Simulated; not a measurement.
TiAl (L1₀ or tetragonal B2, P4/mmm), the unnamed program at the LDA level (PAW), all energies at zero smearing, with the estimated change up to a 700 eV cutoff added, with one set of potentials and settings (totals compare only within such a set). Cell of 2 atoms (1 Al, 1 Ti): -2964.027 eV.

| element | reference phase | E (eV/atom) |
|---|---|---|
| Al | Fm-3m, 1 atoms in the cell | -512.8755 |
| Ti | P6/mmm, 3 atoms in the cell | -2450.3259 |

Formation energy per atom, worked out: (-2964.027 − 1×(-512.8755) − 1×(-2450.3259))/2 = -0.413 eV/atom (-40 kJ per mol of atoms), at 0 K, without zero-point energy or fitted corrections.

Measured, for comparison: ΔH_f (eV/atom) -0.38 [temperature not stated; as given in Rajendra R. Zope, Y. Mishin, Physical review. B, Condensed matter (2003), arXiv:cond-mat/0306298] against -0.41. The calculation is for a static lattice.

The LDA relaxation kept the symmetry of its start; of distortions, only those at the zone centre were tested. The run is not spin-polarised. The references are the lowest solids computed at this level, not always the standard phases.

Potentials: the later of the program's two PAW sets.
